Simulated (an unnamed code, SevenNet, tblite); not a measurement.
## Black phosphorus, volume per atom

Reference value: 18.97 Å³/atom (measured, temperature not stated, not corrected to a static lattice; as tabulated in Appalakondaiah et al. (2012), arXiv:1211.3512).

```csv
level (code),value (Å³/atom)
GFN2-xTB (tblite),17.71
SevenNet-l3i5 (SevenNet),…
LDA (unnamed code),17.25
PBE (unnamed code),…
PBE-D4 (unnamed code),17.71
r²SCAN-D4 (unnamed code),19.69
HSE06 (unnamed code),20.83
```

### Question
Some entries are withheld; supply them.

### Answer

- SevenNet-l3i5 (SevenNet), value (Å³/atom): 21.02
- PBE (unnamed code), value (Å³/atom): 21.34

Differences against the reference: GFN2-xTB -6.6 %, SevenNet-l3i5 +10.8 %, LDA -9.1 %, PBE +12.5 %, PBE-D4 -6.6 %, r²SCAN-D4 +3.8 %, HSE06 +9.8 %.

The reference's temperature isn't stated, so close values are not ranked against it. Off by more than 3.8 % (a bound picked here): GFN2-xTB (-6.6 %), SevenNet-l3i5 (+10.8 %), LDA (-9.1 %), PBE (+12.5 %), PBE-D4 (-6.6 %), HSE06 (+9.8 %). PBE has no dispersion term, so it leaves the layers too far apart; with D4 added the volume falls below the measured one.

The reference has no zero-point or thermal correction, while the calculations are for a static lattice, so the differences are not the levels' errors alone. A static lattice is as a rule a little smaller than the measured one.  GFN2-xTB: the method was fitted mainly to molecules. GFN2-xTB: the run uses a supercell at the zone centre in place of a k mesh. LDA, PBE, HSE06: the cell comes from a level without a dispersion term, which matters for the spacing of layers, chains or molecules. Cutoffs and k meshes differ between the levels. The unnamed code's density-functional and Hartree–Fock values are scalar-relativistic unless marked +SOC, with PAW data made under PBE.

Machine-learned potentials (SevenNet-l3i5) are trained on DFT data, which may include these solids.

Differences are worked out from the printed values.
